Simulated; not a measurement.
# Al2H2 (quintet): correlated methods under varied settings, part 2 of 2

Gaussian basis; the settings change from run to run. Earlier steps stand in the parts before.

## (6) NEVPT4(SD)(6,7)/STO-3G

in.yaml

```yaml
crystal:
  periodic: [false, false, false]
  atoms:
    - {symbol: Al, position_ang: [0.000000, 0.000000, 1.150006]}
    - {symbol: Al, position_ang: [0.000000, 0.000000, -1.150006]}
    - {symbol: H, position_ang: [0.000000, 0.000000, 2.724549]}
    - {symbol: H, position_ang: [0.000000, 0.000000, -2.724549]}
basis:
  gaussian: {orbitals: STO-3G}
magnetization: {spin_polarized: false, initial_magnetization: 4}
correlation: {method: fic_nevpt4_sd, electrons: outside_noble_gas, active_space: {window: {electrons: 6, orbitals: 7}}}
scf: {lower_state_search: full}
```

Run with:

```bash
$ dft run in.yaml --threads 1 --pin off --events-out ev --progress --plain --max-ram 2393MiB
```

The program printed:

```text
Functional definition: HF
  name "HF"
  cite "Fock, Z. Phys. 61, 126 (1930) doi:10.1007/BF01340294"
  parent pbe
  exchange = exact_x
  correlation = 0
211 factors; integrals over basis functions are off by at most 6.5e-5 eV
mean field evaluation 1: about -13026.3146 eV, gradient 4.5e0 eV
mean field evaluation 2: about -13026.3336 eV, gradient 4.5e0 eV
mean field evaluation 4: about -13026.7187 eV, gradient 1.3e0 eV
mean field evaluation 8: about -13026.8309 eV, gradient 7.6e-3 eV
mean field evaluation 16: about -13026.8309 eV, gradient 6.2e-6 eV
mean field evaluation 32: about -13026.8309 eV, gradient 4.2e-5 eV
mean field evaluation 64: about -13026.8309 eV, gradient 1.0e-2 eV
mean field evaluation 96: about -13026.4885 eV, gradient 5.5e0 eV
mean field evaluation 128: about -13026.3359 eV, gradient 4.1e0 eV
mean field -13026.92574217 eV, -478.7306910574 hartree, gradient 1.6e-6 eV, S^2 6.000000; 7 other end points of the search recorded, 0 dependent functions left out
reference -13026.83088078 eV, -478.7272049657 hartree; 16, 12 occupied and 4, 8 virtual orbitals, 211 factors
state -13027.77224784 eV, -478.7617995669 hartree
state -13027.77224784 eV, -478.7617995669 hartree; corrected -13029.24518832 eV, -478.8159291313 hartree
Total energy: -13029.24518832 eV, -478.8159291313 hartree
```

It took 4.9 s on 1 thread of Intel Xeon at 2.50GHz, shared host.

From the report: 36 determinants; active occupations 1.98, 1.00, 0.99, 0.93, 0.93, 0.08, 0.08.

## (7) MRCISD+Q(relaxed)(4,7)/6-31G

in.yaml

```yaml
crystal:
  periodic: [false, false, false]
  atoms:
    - {symbol: Al, position_ang: [0.000000, 0.000000, 1.150006]}
    - {symbol: Al, position_ang: [0.000000, 0.000000, -1.150006]}
    - {symbol: H, position_ang: [0.000000, 0.000000, 2.724549]}
    - {symbol: H, position_ang: [0.000000, 0.000000, -2.724549]}
basis:
  gaussian: {orbitals: 6-31G}
magnetization: {spin_polarized: false, initial_magnetization: 4}
correlation: {method: fic_mrcisd_q_relaxed, electrons: outside_noble_gas, active_space: {window: {electrons: 4, orbitals: 7}}}
```

Launched as before.

The program printed:

```text
Functional definition: HF
  name "HF"
  cite "Fock, Z. Phys. 61, 126 (1930) doi:10.1007/BF01340294"
  parent pbe
  exchange = exact_x
  correlation = 0
340 factors; integrals over basis functions are off by at most 1.3e-4 eV
mean field evaluation 1: about -13187.9833 eV, gradient 5.8e0 eV
mean field evaluation 2: about -13187.9976 eV, gradient 5.9e0 eV
mean field evaluation 4: about -13188.5831 eV, gradient 1.0e0 eV
mean field evaluation 8: about -13188.6759 eV, gradient 7.2e-2 eV
mean field evaluation 16: about -13188.0418 eV, gradient 3.4e-1 eV
mean field evaluation 32: about -13188.6755 eV, gradient 8.4e-2 eV
mean field evaluation 64: about -13187.9427 eV, gradient 1.9e0 eV
a density is far from that of the atoms, so the factors are made again for it
373 factors; integrals over basis functions are off by at most 2.9e-5 eV
mean field evaluation 96: about -13188.6762 eV, gradient 1.7e-5 eV
mean field evaluation 128: about -13187.5911 eV, gradient 5.7e0 eV
mean field evaluation 160: about -13188.0403 eV, gradient 1.1e-4 eV
mean field -13188.67620104 eV, -484.6749107824 hartree, gradient 3.0e-6 eV, S^2 6.000000; 12 other end points of the search recorded, 0 dependent functions left out
reference -13188.67620104 eV, -484.6749107824 hartree; 16, 12 occupied and 14, 18 virtual orbitals, 373 factors
state -13189.00014822 eV, -484.6868156219 hartree
contracted CI cycle   1: correlation 0.00000000 eV, 0.0000000000 hartree, residual 7.69e0 eV
contracted CI cycle   2: correlation -1.83918488 eV, -0.0675887978 hartree, residual 1.73e0 eV
contracted CI cycle   3: correlation -1.99274751 eV, -0.0732321201 hartree, residual 8.91e-1 eV
contracted CI cycle   4: correlation -2.03579083 eV, -0.0748139333 hartree, residual 5.65e-1 eV
contracted CI cycle   5: correlation -2.05298181 eV, -0.0754456899 hartree, residual 3.19e-1 eV
contracted CI cycle   6: correlation -2.05709360 eV, -0.0755967954 hartree, residual 1.30e-1 eV
contracted CI cycle   7: correlation -2.05777535 eV, -0.0756218493 hartree, residual 4.70e-2 eV
contracted CI cycle   8: correlation -2.05786018 eV, -0.0756249669 hartree, residual 1.72e-2 eV
contracted CI cycle   9: correlation -2.05787135 eV, -0.0756253772 hartree, residual 6.60e-3 eV
contracted CI cycle  10: correlation -2.05787298 eV, -0.0756254372 hartree, residual 2.80e-3 eV
contracted CI cycle  11: correlation -2.05787324 eV, -0.0756254468 hartree, residual 9.46e-4 eV
state -13189.00014822 eV, -484.6868156219 hartree; corrected -13191.37224084 eV, -484.7739884177 hartree
Total energy: -13191.37224084 eV, -484.7739884177 hartree
```

Run time: 9 s. Hardware: 1 thread of Intel Xeon at 2.50GHz, shared host.

From the report: 6 determinants; active occupations 1.00, 0.99, 0.97, 0.97, 0.03, 0.03, 0.01.

## (8) CCSDT/6-31G

Changes to in.yaml since step 7:

```diff
@@ -9,3 +9,4 @@
   gaussian: {orbitals: 6-31G}
-magnetization: {spin_polarized: false, initial_magnetization: 4}
-correlation: {method: fic_mrcisd_q_relaxed, electrons: outside_noble_gas, active_space: {window: {electrons: 4, orbitals: 7}}}
+magnetization: {spin_polarized: true, initial_magnetization: 4}
+hamiltonian: {xc: {name: r2SCAN}}
+correlation: {method: ccsdt, electrons: outside_noble_gas, diis_vectors: 2}
```

Same command.

The program printed:

```text
Functional definition: r2SCAN
  name "r2SCAN"
  cite "Furness, Kaplan, Ning, Perdew & Sun, J. Phys. Chem. Lett. 11, 8208 (2020) doi:10.1021/acs.jpclett.0c02405"
  cite "Furness, Kaplan, Ning, Perdew & Sun, J. Phys. Chem. Lett. 11, 9248 (2020) doi:10.1021/acs.jpclett.0c03077"
  parent r2scan
  parameter k0 = 0.174
  parameter k1 = 0.065
  parameter a1 = 4.9479
  exchange = r2scan_x(k0 = k0, k1 = k1, a1 = a1)
  correlation = r2scan_c
594 factors; integrals over basis functions are off by at most 1.3e-7 eV
mean field evaluation 1: about -13216.1907 eV, gradient 3.9e0 eV
mean field evaluation 2: about -13216.1919 eV, gradient 3.9e0 eV
mean field evaluation 4: about -13216.3434 eV, gradient 1.0e0 eV
mean field evaluation 8: about -13216.3580 eV, gradient 5.6e-3 eV
mean field evaluation 16: about -13215.2919 eV, gradient 2.3e0 eV
mean field evaluation 32: about -13216.3428 eV, gradient 7.7e-1 eV
mean field -13216.35796811 eV, -485.6921969587 hartree, gradient 4.9e-6 eV, S^2 6.004858; 5 other end points of the search recorded, 0 dependent functions left out
10 core orbitals not correlated: weight in the atoms' cores, before any rotation towards them, 1.000 or more for the frozen orbitals, at most 0.000 for the correlated occupied ones
reference -13188.39876310 eV, -484.6647151262 hartree; 6, 2 occupied and 14, 18 virtual orbitals, 594 factors
second order -1.85593686 eV of doubles, -0.20353722 eV of singles
cycle   1  -2.39467591 eV  change   -3.4e-1 eV  update   9.1e-2
cycle   2  -2.65519820 eV  change   -2.6e-1 eV  update   4.7e-2
cycle   3  -2.78830752 eV  change   -1.3e-1 eV  update   2.7e-2
cycle   4  -2.80522254 eV  change   -1.7e-2 eV  update   1.2e-2
cycle   5  -2.81187751 eV  change   -6.7e-3 eV  update   7.8e-3
cycle   6  -2.81315768 eV  change   -1.3e-3 eV  update   3.5e-3
cycle   7  -2.81091822 eV  change    2.2e-3 eV  update   2.4e-3
cycle   8  -2.80943807 eV  change    1.5e-3 eV  update   1.4e-3
cycle   9  -2.80775975 eV  change    1.7e-3 eV  update   7.9e-4
cycle  10  -2.80746765 eV  change    2.9e-4 eV  update   4.5e-4
cycle  11  -2.80694474 eV  change    5.2e-4 eV  update   2.2e-4
cycle  12  -2.80690171 eV  change    4.3e-5 eV  update   1.4e-4
cycle  13  -2.80689623 eV  change    5.5e-6 eV  update   8.4e-5
cycle  14  -2.80695239 eV  change   -5.6e-5 eV  update   5.2e-5
cycle  15  -2.80693366 eV  change    1.9e-5 eV  update   2.8e-5
cycle  16  -2.80695107 eV  change   -1.7e-5 eV  update   2.1e-5
cycle  17  -2.80694598 eV  change    5.1e-6 eV  update   1.3e-5
cycle  18  -2.80694115 eV  change    4.8e-6 eV  update   7.5e-6
cycle  19  -2.80693598 eV  change    5.2e-6 eV  update   3.3e-6
cycle  20  -2.80693771 eV  change   -1.7e-6 eV  update   1.2e-6
cycle  21  -2.80693721 eV  change    5.1e-7 eV  update   7.6e-7
Total energy: -13191.20570031 eV, -484.7678681659 hartree
```

Wall time 16 s (1 thread of Intel Xeon at 2.50GHz, shared host).

From the report: ⟨S²⟩ of the determinant 6.005 (pure quintet: 6.00); correlation -2.8069 eV; T1 0.020; largest double amplitude 0.13. The orbitals are Kohn-Sham ones, so correlation energy and T1 don't compare with those on Hartree-Fock orbitals.

## (9) CCSDT(Q) on ROHF/cc-pVDZ

in.yaml

```yaml
crystal:
  periodic: [false, false, false]
  atoms:
    - {symbol: Al, position_ang: [0.000000, 0.000000, 1.150006]}
    - {symbol: Al, position_ang: [0.000000, 0.000000, -1.150006]}
    - {symbol: H, position_ang: [0.000000, 0.000000, 2.724549]}
    - {symbol: H, position_ang: [0.000000, 0.000000, -2.724549]}
basis:
  gaussian: {orbitals: cc-pVDZ, fitting: {mean_field: def2-universal-jkfit}}
magnetization: {spin_polarized: false, initial_magnetization: 4}
correlation: {method: ccsdt_q, electrons: outside_noble_gas, diis_vectors: 1}
scf: {omitted_lower_state_checks: [cluster_reference]}
```

Launched as before.

The program printed:

```text
Functional definition: HF
  name "HF"
  cite "Fock, Z. Phys. 61, 126 (1930) doi:10.1007/BF01340294"
  parent pbe
  exchange = exact_x
  correlation = 0
these checks for a lower state are left out or cut short: cluster_reference
292 factors; integrals over basis functions are off by at most 3.7e-1 eV
mean field evaluation 1: about -13189.6860 eV, gradient 6.8e0 eV
mean field evaluation 2: about -13190.5541 eV, gradient 2.3e0 eV
mean field evaluation 4: about -13190.9098 eV, gradient 1.3e0 eV
mean field evaluation 8: about -13191.0153 eV, gradient 1.4e-6 eV
mean field evaluation 16: about -13190.9507 eV, gradient 1.1e0 eV
mean field evaluation 32: about -13190.1826 eV, gradient 2.3e-3 eV
mean field -13191.01532341 eV, -484.7608719440 hartree, gradient 1.4e-6 eV, S^2 6.000000; 7 other end points of the search recorded, 0 dependent functions left out
10 core orbitals not correlated: weight in the atoms' cores, before any rotation towards them, 1.000 or more for the frozen orbitals, at most 0.000 for the correlated occupied ones
reference -13191.01532341 eV, -484.7608719440 hartree; 6, 2 occupied and 30, 34 virtual orbitals, 292 factors
second order -2.39277445 eV of doubles, -0.05880955 eV of singles
cycle   1  -3.01529761 eV  change   -5.6e-1 eV  update   9.1e-2
cycle   2  -3.42777676 eV  change   -4.1e-1 eV  update   5.6e-2
cycle   3  -3.50460795 eV  change   -7.7e-2 eV  update   3.7e-2
cycle   4  -3.56721195 eV  change   -6.3e-2 eV  update   2.4e-2
cycle   5  -3.58016949 eV  change   -1.3e-2 eV  update   1.7e-2
cycle   6  -3.59233409 eV  change   -1.2e-2 eV  update   1.1e-2
cycle   7  -3.59560939 eV  change   -3.3e-3 eV  update   9.3e-3
cycle   8  -3.60445870 eV  change   -8.8e-3 eV  update   7.3e-3
cycle   9  -3.61288431 eV  change   -8.4e-3 eV  update   6.1e-3
cycle  10  -3.61929880 eV  change   -6.4e-3 eV  update   4.0e-3
cycle  11  -3.62078670 eV  change   -1.5e-3 eV  update   3.2e-3
cycle  12  -3.62343575 eV  change   -2.6e-3 eV  update   2.5e-3
cycle  13  -3.62612388 eV  change   -2.7e-3 eV  update   2.1e-3
cycle  14  -3.62885709 eV  change   -2.7e-3 eV  update   1.6e-3
cycle  15  -3.62962545 eV  change   -7.7e-4 eV  update   1.2e-3
cycle  16  -3.63045661 eV  change   -8.3e-4 eV  update   9.0e-4
cycle  17  -3.63111850 eV  change   -6.6e-4 eV  update   7.7e-4
cycle  18  -3.63208188 eV  change   -9.6e-4 eV  update   6.1e-4
cycle  19  -3.63259719 eV  change   -5.2e-4 eV  update   4.8e-4
cycle  20  -3.63291736 eV  change   -3.2e-4 eV  update   3.4e-4
cycle  21  -3.63310322 eV  change   -1.9e-4 eV  update   2.9e-4
cycle  22  -3.63338953 eV  change   -2.9e-4 eV  update   2.3e-4
cycle  23  -3.63365134 eV  change   -2.6e-4 eV  update   1.9e-4
cycle  24  -3.63380532 eV  change   -1.5e-4 eV  update   1.3e-4
cycle  25  -3.63386421 eV  change   -5.9e-5 eV  update   1.1e-4
cycle  26  -3.63394769 eV  change   -8.3e-5 eV  update   8.6e-5
cycle  27  -3.63404286 eV  change   -9.5e-5 eV  update   7.2e-5
cycle  28  -3.63412029 eV  change   -7.7e-5 eV  update   5.3e-5
cycle  29  -3.63414488 eV  change   -2.5e-5 eV  update   4.1e-5
cycle  30  -3.63417211 eV  change   -2.7e-5 eV  update   3.2e-5
cycle  31  -3.63419967 eV  change   -2.8e-5 eV  update   2.7e-5
cycle  32  -3.63423281 eV  change   -3.3e-5 eV  update   2.1e-5
cycle  33  -3.63424748 eV  change   -1.5e-5 eV  update   1.6e-5
cycle  34  -3.63425740 eV  change   -9.9e-6 eV  update   1.2e-5
cycle  35  -3.63426522 eV  change   -7.8e-6 eV  update   1.0e-5
cycle  36  -3.63427655 eV  change   -1.1e-5 eV  update   8.3e-6
cycle  37  -3.63428493 eV  change   -8.4e-6 eV  update   6.6e-6
cycle  38  -3.63428935 eV  change   -4.4e-6 eV  update   4.8e-6
cycle  39  -3.63429176 eV  change   -2.4e-6 eV  update   3.9e-6
cycle  40  -3.63429519 eV  change   -3.4e-6 eV  update   3.2e-6
cycle  41  -3.63429878 eV  change   -3.6e-6 eV  update   2.6e-6
cycle  42  -3.63430112 eV  change   -2.3e-6 eV  update   1.9e-6
cycle  43  -3.63430196 eV  change   -8.4e-7 eV  update   1.5e-6
cycle  44  -3.63430297 eV  change   -1.0e-6 eV  update   1.2e-6
cycle  45  -3.63430420 eV  change   -1.2e-6 eV  update   9.9e-7
cycle  46  -3.63430531 eV  change   -1.1e-6 eV  update   7.6e-7
cycle  47  -3.63430569 eV  change   -3.9e-7 eV  update   5.9e-7
cycle  48  -3.63430606 eV  change   -3.7e-7 eV  update   4.6e-7
cycle  49  -3.63430642 eV  change   -3.5e-7 eV  update   3.8e-7
cycle  50  -3.63430682 eV  change   -4.0e-7 eV  update   3.1e-7
cycle  51  -3.63430708 eV  change   -2.6e-7 eV  update   2.4e-7
cycle  52  -3.63430723 eV  change   -1.5e-7 eV  update   1.9e-7
cycle  53  -3.63430735 eV  change   -1.2e-7 eV  update   1.6e-7
perturbative correction -0.00853695 eV, -0.0003137271 hartree
Total energy: -13194.65816771 eV, -484.8947440030 hartree
Checks for a lower state left out: cluster_reference
```

Wall time 34 s (1 thread of Intel Xeon at 2.50GHz, shared host).

From the report: correlation -3.6428 eV; T1 0.071; largest double amplitude 0.11.

## (10) CCSDT(Q) on ROHF/6-31G

in.yaml

```yaml
crystal:
  periodic: [false, false, false]
  atoms:
    - {symbol: Al, position_ang: [0.000000, 0.000000, 1.150006]}
    - {symbol: Al, position_ang: [0.000000, 0.000000, -1.150006]}
    - {symbol: H, position_ang: [0.000000, 0.000000, 2.724549]}
    - {symbol: H, position_ang: [0.000000, 0.000000, -2.724549]}
basis:
  gaussian: {orbitals: 6-31G}
magnetization: {spin_polarized: false, initial_magnetization: 4}
correlation: {method: ccsdt_q, electrons: outside_noble_gas}
scf: {lower_state_search: off}
output: {forces: true}
```

The command is unchanged.

The program printed:

```text
Functional definition: HF
  name "HF"
  cite "Fock, Z. Phys. 61, 126 (1930) doi:10.1007/BF01340294"
  parent pbe
  exchange = exact_x
  correlation = 0
these checks for a lower state are left out or cut short: starts, cluster_reference, orbital_swaps, neighbouring_geometries, increment
594 factors; integrals over basis functions are off by at most 1.3e-7 eV
mean field evaluation 1: about -13187.9824 eV, gradient 5.8e0 eV
mean field evaluation 2: about -13187.9974 eV, gradient 5.9e0 eV
mean field evaluation 4: about -13188.5832 eV, gradient 1.0e0 eV
mean field evaluation 8: about -13188.6761 eV, gradient 7.2e-2 eV
mean field -13188.67625264 eV, -484.6749126786 hartree, gradient 2.7e-6 eV, S^2 6.000000; 0 other end points of the search recorded, 0 dependent functions left out
10 core orbitals not correlated: weight in the atoms' cores, before any rotation towards them, 1.000 or more for the frozen orbitals, at most 0.000 for the correlated occupied ones
reference -13188.67625264 eV, -484.6749126786 hartree; 6, 2 occupied and 14, 18 virtual orbitals, 594 factors
second order -1.50929145 eV of doubles, -0.06020283 eV of singles
cycle   1  -2.02365933 eV  change   -4.5e-1 eV  update   9.7e-2
cycle   2  -2.41916106 eV  change   -4.0e-1 eV  update   6.2e-2
cycle   3  -2.52035226 eV  change   -1.0e-1 eV  update   3.7e-2
cycle   4  -2.57068139 eV  change   -5.0e-2 eV  update   2.2e-2
cycle   5  -2.58532440 eV  change   -1.5e-2 eV  update   9.6e-3
cycle   6  -2.58805855 eV  change   -2.7e-3 eV  update   5.0e-3
cycle   7  -2.58913773 eV  change   -1.1e-3 eV  update   2.4e-3
cycle   8  -2.59198386 eV  change   -2.8e-3 eV  update   1.0e-3
cycle   9  -2.59189501 eV  change    8.9e-5 eV  update   4.5e-4
cycle  10  -2.59161710 eV  change    2.8e-4 eV  update   1.9e-4
cycle  11  -2.59167074 eV  change   -5.4e-5 eV  update   8.8e-5
cycle  12  -2.59168598 eV  change   -1.5e-5 eV  update   4.5e-5
cycle  13  -2.59171225 eV  change   -2.6e-5 eV  update   1.8e-5
cycle  14  -2.59170402 eV  change    8.2e-6 eV  update   8.4e-6
cycle  15  -2.59169585 eV  change    8.2e-6 eV  update   3.3e-6
cycle  16  -2.59169486 eV  change    9.9e-7 eV  update   1.4e-6
cycle  17  -2.59169543 eV  change   -5.7e-7 eV  update   6.9e-7
cycle  18  -2.59169598 eV  change   -5.5e-7 eV  update   3.6e-7
cycle  19  -2.59169611 eV  change   -1.3e-7 eV  update   1.9e-7
cycle  20  -2.59169600 eV  change    1.1e-7 eV  update   9.2e-8
perturbative correction -0.00504608 eV, -0.0001854399 hartree
the calculation of the forces begins
mean field evaluation 16: about -13188.6323 eV, gradient 2.0e-1 eV
Total energy: -13191.27299471 eV, -484.7703411897 hartree
Atom 0 at     0.000000     0.000000     1.150006 Å, force     0.000000     0.000000     1.534937 eV/Å
Atom 1 at     0.000000     0.000000    -1.150006 Å, force     0.000000    -0.000000    -1.534937 eV/Å
Atom 2 at     0.000000     0.000000     2.724549 Å, force     0.000000     0.000000     2.438863 eV/Å
Atom 3 at     0.000000     0.000000    -2.724549 Å, force    -0.000000     0.000000    -2.438863 eV/Å
Dipole moment:    -0.000000     0.000000     0.000000 e Å
Checks for a lower state left out: starts, cluster_reference, orbital_swaps, neighbouring_geometries, increment
```

Wall time 30 s (1 thread of Intel Xeon at 2.50GHz, shared host).

From the report: correlation -2.5967 eV; T1 0.068; largest double amplitude 0.14.

## (11) All runs side by side

Where basis and cores are those of an earlier FCI/6-31G run (-13191.2739 eV), and the state is the same kind, the miss against it is given.

```tsv
level	correlated	functions	energy (eV)	from FCI (meV)	time
MP2 on ROHF/6-31G	outside noble gas	30	-13190.2457	1028.2	0.91 s
CCSD(T) on ROHF/6-31G	outside noble gas	30	-13191.2290	44.9	1.7 s
MRCISD+Q(relaxed)(6,6)/6-31G (mean of several states)	outside noble gas	30	-13188.7708		14 s
BCCD(T) on UHF/cc-pVDZ	outside noble gas	46	-13194.5918		9 s
NEVPT4(SD)(6,7)/STO-3G	outside noble gas	20	-13029.2452		4.9 s
MRCISD+Q(relaxed)(4,7)/6-31G	outside noble gas	30	-13191.3722	-98.4	9 s
CCSDT/6-31G (on r2SCAN orbitals)	outside noble gas	30	-13191.2057	68.2	16 s
CCSDT(Q) on ROHF/cc-pVDZ	outside noble gas	46	-13194.6582		34 s
CCSDT(Q) on ROHF/6-31G	outside noble gas	30	-13191.2730	0.9	30 s
```

## (12) What came out

This closing draws on all 2 parts.

| quantity | value |
| --- | --- |
| runs | 9 |
| quickest | MP2 on ROHF/6-31G, 0.91 s |
| slowest | CCSDT(Q) on ROHF/cc-pVDZ, 34 s |

What this shows: Total energies in different bases, with other cores or another treatment of relativity can't be set against each other. CCSDT(Q) on ROHF/cc-pVDZ took 37 times as long as MP2 on ROHF/6-31G; the jobs differ in more than the method. Among the correlated runs with a miss given, it spans -98 to +1028 meV. Cores frozen from Kohn-Sham orbitals shift the total energy.
